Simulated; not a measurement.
In DFT-PBEsol with PAW potentials, KTaO$_{3}$ in the cubic perovskite structure (Pm-3m) relaxes to a = 3.984 Å. K has 12 nearest neighbours from 2.82 Å (cuboctahedral); Ta has 6 nearest neighbours from 1.99 Å (octahedral). Its formation energy from the elements is -261 kJ/mol of atoms, with no fitted shifts.

The Kohn–Sham gap is 2.15 eV (indirect). The valence maximum lies at R and the conduction minimum at Γ. The screened hybrid HSE06 puts the gap at 3.59 eV. Gap from PBEsol with spin–orbit coupling: 2.01 eV.

The bulk modulus is 203 GPa. The relaxed-ion elastic constants in GPa are C11 = 455, C12 = 78.2, C44 = 99.9. The elastic constants imply a Debye temperature near 607 K. Perturbation theory gives ε∞ = 5.44. Born charges are K +1.15, Ta +8.71, O -3.29 e.

Measured, for comparison: gap (eV) 3.64 [indirect; temperature not stated; as given in Burak Himmetoglu, Anderson Janotti, Journal of Physics Condensed Matter (2016), arXiv:1601.06205] against 2.15 (2.01 with spin–orbit coupling); HSE06 3.59; B₀ (GPa) 220 [temperature not stated; as given in S. Tinte, M. G. Stachiotti, C. O. Rodriguez et al., Physical review. B, Condensed matter (1998), arXiv:cond-mat/9809379] against 203; ε∞ 4.59 [room temperature; 300 K; as given in Yoshimasa Fujii, Tunetaro Sakudo, Journal of the Physical Society of Japan (1976), doi:10.1143/jpsj.41.888] against 5.44. The calculation is for a static lattice.

The PBEsol relaxation kept the symmetry of its start. No spin polarisation was allowed. The references are the lowest solids computed at this level, not always the standard phases (solids in place of the gases). Scalar-relativistic: spin–orbit coupling is off unless named, which matters more the heavier the elements.

Potentials: the earlier of the program's two PAW sets. The files were generated under PBE; for other functionals the program regenerates the frozen cores, and for LDA and PBEsol the local potential too.
